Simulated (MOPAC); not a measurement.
A run for MOPAC: PM7 on CH5N (SMILES CN).

```
PM7 1SCF PRECISE CHARGE=0 THREADS=1
CH5N

C      0.42266920 1    -0.08409219 1    -0.17174038 1
N     -0.56392928 1     0.64091677 1     0.62844889 1
H      0.01573767 1    -1.05905078 1    -0.44483626 1
H      1.31075178 1    -0.26230605 1     0.43577258 1
H      0.73302948 1     0.42346912 1    -1.09424791 1
H     -1.41733207 1     0.79590041 1     0.10579976 1
H     -0.21135666 1     1.55009867 1     0.90148183 1
```

Output:

```
*******************************************************************************
 **                                                                           **
 **                              MOPAC v23.2.5                                **
 **                                                                           **
 *******************************************************************************
 ** MOPAC's Digital Object Identifier: https://doi.org/10.5281/zenodo.6511958 **
 **                                                                           **
 ** Please cite the open-source release paper for use of this MOPAC version:  **
 ** J. E. Moussa and J. J. P. Stewart (2026)                                  **
 ** MOPAC: An open-source semiempirical molecular orbital program             **
 ** J. Open Source Softw., 11(119), 8025, https://doi.org/10.21105/joss.08025 **
 *******************************************************************************

                              PM7 CALCULATION RESULTS

 *******************************************************************************
 *  PM7        - The PM7 Hamiltonian to be used
 *
 *
 *
 *                 CHARGE ON SYSTEM = 0
 *
 *
 *
 *  PRECISE    - TIGHTER CRITERIA TO BE USED
 *  1SCF       - DO 1 SCF AND THEN STOP
 *  THREADS=1  - MULTI-THREADING NOT USED
 *  T=         - A TIME OF 172800.0 SECONDS REQUESTED
 *  DUMP=N     - RESTART FILE WRITTEN EVERY 7200.0 SECONDS REQUESTED
 *******************************************************************************
PM7 1SCF PRECISE CHARGE=0 THREADS=1
 CH5N

   ATOM   CHEMICAL          X               Y               Z
  NUMBER   SYMBOL      (ANGSTROMS)     (ANGSTROMS)     (ANGSTROMS)

     1       C          0.42266920  *  -0.08409219  *  -0.17174038  *
     2       N         -0.56392928  *   0.64091677  *   0.62844889  *
     3       H          0.01573767  *  -1.05905078  *  -0.44483626  *
     4       H          1.31075178  *  -0.26230605  *   0.43577258  *
     5       H          0.73302948  *   0.42346912  *  -1.09424791  *
     6       H         -1.41733207  *   0.79590041  *   0.10579976  *
     7       H         -0.21135666  *   1.55009867  *   0.90148183  *



          CARTESIAN COORDINATES

    NO.       ATOM           X           Y           Z

     1         C          0.4227     -0.0841     -0.1717
     2         N         -0.5639      0.6409      0.6284
     3         H          0.0157     -1.0591     -0.4448
     4         H          1.3108     -0.2623      0.4358
     5         H          0.7330      0.4235     -1.0942
     6         H         -1.4173      0.7959      0.1058
     7         H         -0.2114      1.5501      0.9015

 General Reference for PM7:
 "Optimization of Parameters for Semiempirical Methods VI: More Modifications to the
 NDDO Approximations and Re-optimization of Parameters", J. J. P. Stewart, J. Mol. Mod., 1:32, 19 (2013)
 https://link.springer.com/article/10.1007/s00894-012-1667-x

           Empirical Formula: C H5 N  =     7 atoms



      MOLECULAR POINT GROUP   :   Cs


      RHF CALCULATION, NO. OF DOUBLY OCCUPIED LEVELS = 7


 -------------------------------------------------------------------------------
 PM7 1SCF PRECISE CHARGE=0 THREADS=1
 CH5N



     1SCF WAS SPECIFIED, SO BFGS WAS NOT USED
     SCF FIELD WAS ACHIEVED


                              PM7 CALCULATION
                                                       MOPAC v23.2.5 Linux




          FINAL HEAT OF FORMATION =         -3.15269 KCAL/MOL =     -13.19084 KJ/MOL


          COSMO AREA              =         70.76 SQUARE ANGSTROMS
          COSMO VOLUME            =         51.64 CUBIC ANGSTROMS

          IONIZATION POTENTIAL    =          9.532587 EV
          HOMO LUMO ENERGIES (EV) =         -9.533  3.626
          NO. OF FILLED LEVELS    =          7
          MOLECULAR WEIGHT        =         31.0572         POINT GROUP:  Cs

          MOLECULAR DIMENSIONS (Angstroms)

            Atom       Atom       Distance
            H     7    H     3     2.94479
            H     6    H     4     2.77072
            H     5    N     2     1.71556


          SCF CALCULATIONS        =          1





   ATOM   CHEMICAL          X               Y               Z
  NUMBER   SYMBOL      (ANGSTROMS)     (ANGSTROMS)     (ANGSTROMS)

     1       C          0.42266920  *  -0.08409219  *  -0.17174038  *
     2       N         -0.56392928  *   0.64091677  *   0.62844889  *
     3       H          0.01573767  *  -1.05905078  *  -0.44483626  *
     4       H          1.31075178  *  -0.26230605  *   0.43577258  *
     5       H          0.73302948  *   0.42346912  *  -1.09424791  *
     6       H         -1.41733207  *   0.79590041  *   0.10579976  *
     7       H         -0.21135666  *   1.55009867  *   0.90148183  *

                             CARTESIAN COORDINATES

   1    C        0.422669200    -0.084092190    -0.171740380
   2    N       -0.563929280     0.640916770     0.628448890
   3    H        0.015737670    -1.059050780    -0.444836260
   4    H        1.310751780    -0.262306050     0.435772580
   5    H        0.733029480     0.423469120    -1.094247910
   6    H       -1.417332070     0.795900410     0.105799760
   7    H       -0.211356660     1.550098670     0.901481830


           Empirical Formula: C H5 N  =     7 atoms



      MOLECULAR POINT GROUP   :   Cs


                  EIGENVALUES
 -35.37967 -23.79814 -17.05208 -15.60136 -14.22717 -12.74890  -9.53259   3.62641
   5.34201   5.48096   6.07416   6.63210   6.98165


              NET ATOMIC CHARGES AND DIPOLE CONTRIBUTIONS

  ATOM NO.   TYPE          CHARGE      No. of ELECS.   s-Pop       p-Pop
    1          C          -0.274213        4.2742     1.05249     3.22173
    2          N          -0.609399        5.6094     1.64341     3.96598
    3          H           0.146823        0.8532     0.85318
    4          H           0.147386        0.8526     0.85261
    5          H           0.111685        0.8883     0.88831
    6          H           0.238961        0.7610     0.76104
    7          H           0.238757        0.7612     0.76124
 DIPOLE           X         Y         Z       TOTAL
 POINT-CHG.     0.557     0.221    -1.050     1.209
 HYBRID        -0.003     0.735    -0.697     1.013
 SUM            0.554     0.956    -1.747     2.068


          ATOMIC ORBITAL ELECTRON POPULATIONS

     Atom    s        px        py        pz
    1  C   1.05249   1.05231   1.09899   1.07043
    2  N   1.64341   1.16265   1.32243   1.48091
    3  H   0.85318
    4  H   0.85261
    5  H   0.88831
    6  H   0.76104
    7  H   0.76124

 **********************
 *                    *
 * JOB ENDED NORMALLY *
 *                    *
 **********************




 == MOPAC DONE ==
```

The run finished.

Cost: around 0.03 core-seconds (rough).
